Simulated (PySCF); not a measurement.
# The 2-electron isoelectronic series, non-relativistic

All values are computed (PySCF 2.14, energy differences of UHF-based or UKS calculations, no spin-orbit coupling). Each ion has its own even-tempered basis scaled to its charge (16s7p4d4f3g for the first); frozen: nothing. Ionisation energies in eV, correlation energies of the ion in mhartree.

```csv
ion,configuration,UHF,MP2 (all electrons),CCSD (all electrons),CCSD(T) (all electrons),CCSDT (all electrons),FCI (all electrons),LDA,E_corr MP2,E_corr CCSD(T),"NIST (with spin-orbit, Breit and QED)"
He,1s2 (1S),23.448,24.445,24.581,24.581,24.581,24.581,24.303,-36.7,-41.6,24.587
Ne⁸⁺,1s2 (1S),1193.5,1194.7,1194.7,1194.7,1194.7,1194.7,1186.6,-43.9,-45.1,1195.8 (t)
Ar¹⁶⁺,1s2 (1S),4105.1,4106.4,4106.4,4106.4,4106.4,4106.4,4089.2,-44.8,-45.5,4120.7 (t)
Cr²²⁺,1s2 (1S),7431.7,7433.0,7433.0,7433.0,7433.0,7433.0,7408.9,-45.1,-45.6,7481.9 (t)
Ge³⁰⁺,1s2 (1S),13391.0,13392.3,13392.3,13392.3,13392.3,13392.3,13358.9,-45.3,-45.7,13557.4 (t)
Zr³⁸⁺,1s2 (1S),21091.8,21093.1,21093.1,21093.1,21093.1,21093.1,21050.3,-45.4,-45.7,21516.5 (t)
Cd⁴⁶⁺,1s2 (1S),30534.2,30535.4,30535.4,30535.4,30535.4,30535.4,30483.2,-45.5,-45.8,31451.1 (t)
Ba⁵⁴⁺,1s2 (1S),41718.1,41719.3,41719.3,41719.3,41719.3,41719.3,41657.6,-45.6,-45.8,43485.4 (t)
Pm⁵⁹⁺,1s2 (1S),49592.4,49593.6,n/a,n/a,n/a,n/a,49525.9,-45.6,n/a,52144.29 ± 0.06 (t)
Er⁶⁶⁺,1s2 (1S),61759.2,61760.5,61760.5,61760.5,61760.5,61760.5,61684.4,-45.6,-45.8,65848.24 ± 0.12 (t)
Os⁷⁴⁺,1s2 (1S),77296.9,77298.2,77298.2,77298.2,77298.2,77298.2,77212.6,-45.7,-45.8,83976.18 ± 0.22 (t)
Po⁸²⁺,1s2 (1S),94576.2,94577.4,94577.4,94577.4,94577.4,94577.4,94482.3,-45.7,-45.9,105064.3 ± 0.4 (t)
Th⁸⁸⁺,1s2 (1S),108678.4,108679.7,108679.7,108679.7,108679.7,108679.7,108577.4,-45.7,-45.9,123091 ± 0.6 (t)
Cf⁹⁶⁺,1s2 (1S),129005.3,129006.6,129006.6,129006.6,129006.6,129006.6,128894.7,-45.7,-45.9,150593 ± 5 (t)
Sg¹⁰⁴⁺,1s2 (1S),151073.8,151075.0,151075.0,151075.0,151075.0,151075.0,150953.6,-45.8,-45.9,182833 ± 11 (t)
```

Each ion has its own basis, so a series isn't perfectly smooth.

NIST values marked (s) are semi-empirical, (t) theoretical. Open shells are high-spin determinants of the terms that Hund's rules give.

All relativistic terms are absent from the calculated values; where these lie close to NIST, scalar and spin-orbit shifts of opposite sign can cancel.
